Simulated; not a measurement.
## Data sheet: Cu3Au (DFT)

Cu₃Au (Cu3Au type, Pm-3m), a = b = c = 3.734 Å, α = β = γ = 90.00°.

Space group Pm-3m (No. 221), Cu3Au type; conventional cell a = b = c = 3.734 Å, α = β = γ = 90.00°.

Method: r²SCAN in a plane-wave PAW code. The cell and atoms are relaxed at this level. Other levels are named where they apply.

### Cell and energy

```
Quantity                                                              Value
-----------------------------------------------------  --------------------
Volume per atom                                                    13.02 Å³
Density                                                         12.36 g/cm³
Formation energy from the elements (no fitted shifts)  -4.0 kJ/mol of atoms
```

### Electronic structure

```
Item                                                                        Result
------------------------------------  --------------------------------------------
Electronic character                                             metallic (no gap)
Density of states at the Fermi level  0.26 states/eV per atom (mean over ±0.08 eV)
Gap with spin–orbit coupling                                       none (metallic)
```

### Mechanics

```
Item                                                                           Value
--------------------------------------------  --------------------------------------
Bulk modulus (Birch–Murnaghan fit)                                           161 GPa
Pressure derivative B′                                                           5.4
Elastic constants (relaxed ions, GPa)               C11 = 201, C12 = 141, C44 = 73.4
Mechanical stability                          stable (all eigenvalues of C positive)
Hill bulk and shear moduli                                          161 and 51.3 GPa
Young's modulus                                                              139 GPa
Poisson's ratio                                                                 0.36
Debye temperature from the elastic constants                                   290 K
```

### Phonons

```
Quantity                                       Result
-----------------------------  ----------------------
Highest zone-centre frequency                6.47 THz
Zone-centre stability          no imaginary mode at Γ
```

### Charges

```
Quantity                     Result
-------------  --------------------
Bader charges  Cu +0.20, Au -0.59 e
```

Measured values beside these (the calculation is for a static lattice, so differences also hold thermal and zero-point effects unless the basis says static lattice):

```tsv
quantity	measured	r²SCAN	basis and source
a (Å)	3.750	3.734	temperature not stated; as given in Niraj K. Nepal, Santosh Adhikari, Jefferson E. Bates et al., Physical review. B. (2019), arXiv:1905.09348
ΔH_f (eV/atom)	-0.07	-0.04	room temperature; 320 K; as given in Niraj K. Nepal, Santosh Adhikari, Jefferson E. Bates et al., Physical review. B. (2019), arXiv:1905.09348
```

Symmetry was held in the r²SCAN relaxation. No spin polarisation was allowed. As this level gives no gap, shear constants depend on the k-mesh and smearing (Fermi–Dirac, 0.1 eV here). As this level gives no gap, phonon frequencies hold no LO–TO term and depend on the k-mesh and smearing (Fermi–Dirac, 0.1 eV here). The references are the lowest solids computed at this level, not always the standard phases. Spin–orbit coupling is left out wherever it is not named.

Potentials: the later of the program's two PAW sets.
